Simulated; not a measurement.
# GdPd: computed property card

GdPd:
```yaml
crystal:
  lattice:
    - [1.89161, -5.32311, 0.00000]
    - [1.89161, 5.32311, 0.00000]
    - [0.00000, 0.00000, 4.53937]
  atoms:
    - { symbol: Gd, position: [0.86235, 0.13765, 0.25000] }
    - { symbol: Gd, position: [0.13765, 0.86235, 0.75000] }
    - { symbol: Pd, position: [0.58534, 0.41466, 0.25000] }
    - { symbol: Pd, position: [0.41466, 0.58534, 0.75000] }
```
The run is spin-polarised; directions of the spins, atom by atom: ↑ ↑ 0 0.

Space group Cmcm (No. 63); conventional cell a = 3.783 Å, b = 10.646 Å, c = 4.539 Å, α = 90.00°, β = 90.00°, γ = 90.00°.

Method: r²SCAN (plane waves, PAW). Structure relaxed to zero pressure with the same functional. Other levels are named where they apply.

**Cell and energy**

| Quantity | Value |
|---|---|
| Volume per atom | 22.85 Å³ |
| Density | 9.58 g/cm³ |
| Formation energy from the elements (no fitted shifts) | -855 meV/atom |

**Electronic structure**

| Quantity | Value |
|---|---|
| Electronic character | metallic (no gap) |
| Density of states at the Fermi level | 0.66 states/eV per atom (mean over ±0.08 eV) |

**Magnetism**

| Quantity | Result |
|---|---|
| Magnetic order | ferromagnetic |
| Net moment | 3.72 μB per atom |

Measured values beside these (the calculation is for a static lattice, so differences also hold thermal and zero-point effects unless the basis says static lattice):

| quantity | measured | r²SCAN | basis and source |
|---|---|---|---|
| ΔH_f (eV/atom) | -0.86 | -0.85 | room temperature; 298 K; as given in Amanda Wang, Ryan Kingsbury, Matthew McDermott et al., Scientific Reports (2021), doi:10.1038/s41598-021-94550-5 |

The workflow started from a Materials Project entry (that database holds measured and hypothetical structures alike); the Crystallography Open Database files this formula in space group No. 63, but the cells were not matched. Its standing as an ambient phase is unchecked. The cell was relaxed with r²SCAN under the symmetry of its start; whether a distortion lowers the energy is not shown. Spin order of the final state: ferromagnetic, chosen from 2 collinear starts compared on coarse meshes (ties went to the first, and starts can fall back to one state), not a proven ground state. Caveat: open 4f shells can settle in a state that is not the lowest. Other orbital occupations within this spin state were not tried. No Hubbard U is applied. Axis ratios of metals converge slowly with the k-mesh, so a and c are less sure than the volume. The references are the lowest solids computed at this level, not always the standard phases. Scalar-relativistic: spin–orbit coupling is off unless named, which matters more the heavier the elements.

Potentials: the later of the program's two PAW sets.
